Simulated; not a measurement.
CaB$_{6}$:
```xyz
7
Lattice="4.1272 0.0000 0.0000 0.0000 4.1272 0.0000 0.0000 0.0000 4.1272" Properties=species:S:1:pos:R:3 pbc="T T T"
Ca     0.0000     0.0000     0.0000
B      0.8321     2.0636     2.0636
B      3.2952     2.0636     2.0636
B      2.0636     0.8321     2.0636
B      2.0636     3.2952     2.0636
B      2.0636     2.0636     0.8321
B      2.0636     2.0636     3.2952
```

Relaxed with PBEsol. DFT-PBEsol with PAW potentials gives no gap.

Question: What gap does HSE06 give on the same cell (PAW)?

Answer: 0.34 eV. The hybrid was solved on a coarser mesh and at special points; its gap is the smallest among all of these. On such a mesh it can open a false gap in a semimetal.

```json
[
 {"k": "Γ", "v1 PBEsol": "-0.35", "c1 PBEsol": "2.80", "v1 HSE06": "___", "c1 HSE06": "___"},
 {"k": "R", "v1 PBEsol": "-1.10", "c1 PBEsol": "4.18", "v1 HSE06": "___", "c1 HSE06": "___"},
 {"k": "M", "v1 PBEsol": "-1.49", "c1 PBEsol": "3.01", "v1 HSE06": "___", "c1 HSE06": "___"},
 {"k": "X", "v1 PBEsol": "-0.20", "c1 PBEsol": "0.05", "v1 HSE06": "0.00", "c1 HSE06": "0.34"}
]
```

Question: Top valence (v1) and lowest conduction level (c1) in eV from each method's valence maximum (which need not be a listed point): supply the withheld HSE06 values.

Answer: 
- Γ, v1 HSE06: -0.41
- Γ, c1 HSE06: 3.49
- M, v1 HSE06: -1.91
- M, c1 HSE06: 3.68
- R, v1 HSE06: -1.46
- R, c1 HSE06: 4.88

Cost on shared cores: the PBEsol run (SCF on a 10×10×10 mesh, then bands and DOS) very roughly 22 core-seconds, the HSE06 run (SCF on 4×4×4, then a few points) about 80 core-seconds (a rough figure); the tasks are unlike.

Space group Pm-3m. The cell was relaxed with PBEsol under the symmetry of its start; of distortions, only those at the zone centre were tested. The measured gap is 1.00 eV (temperature not stated; as given in Zhigang Wu, D. J. Singh, R. E. Cohen, Physical Review B (2004), arXiv:cond-mat/0401246), which this level misses.

Potentials: the later of the program's two PAW sets.
